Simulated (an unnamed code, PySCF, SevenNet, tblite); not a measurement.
## Bulk modulus B0 of rock-salt LiF: levels of theory against measurement

Reference value: 76.3 GPa (measured, 0 K value with the zero-point phonon effect removed; as tabulated in Mejia-Rodriguez and Trickey (2018), arXiv:1807.09216).

```tsv
level (code)	value (GPa)	cell (Å³/atom)
GFN1-xTB (tblite)	43.9	8.91
SevenNet-l3i5	59.3	8.52
LDA (unnamed code)	(withheld)	7.47
PBE (unnamed code)	67.1	8.41
PBE-D3(BJ) (unnamed code)	(withheld)	8.00
MP2 (PySCF)	67.7 ± 3	8.20
CCSD(T) (PySCF)	71.3 ± 3	8.09
```

Problem. What belongs in the gaps?

Solution. 
- LDA (unnamed code), value (GPa): 86.8
- PBE-D3(BJ) (unnamed code), value (GPa): 74.6

Errors against the reference: GFN1-xTB -42 %, SevenNet-l3i5 -22 %, LDA +13.8 %, PBE -12.1 %, PBE-D3(BJ) -2.2 %, MP2 -11.3 %, CCSD(T) -6.6 %.

Closest of the ranked levels: PBE-D3(BJ) (-2.2 %). Among them GFN1-xTB (-42 %) misses by most.

A ± on a computed value is a rough bar: the spread of its extrapolation, a floor set from checks against published values, or a statistical error. GFN1-xTB: the method was fitted mainly to molecules. GFN1-xTB: the run uses a supercell at the zone centre in place of a k mesh. Each level is taken at its own relaxed cell. The unnamed code's density-functional and Hartree–Fock values are scalar-relativistic unless marked +SOC, with PAW data made under PBE.

Machine-learned potentials (SevenNet-l3i5) are trained on DFT data: a solid inside that data is no test of them.

Differences are worked out from the printed values.
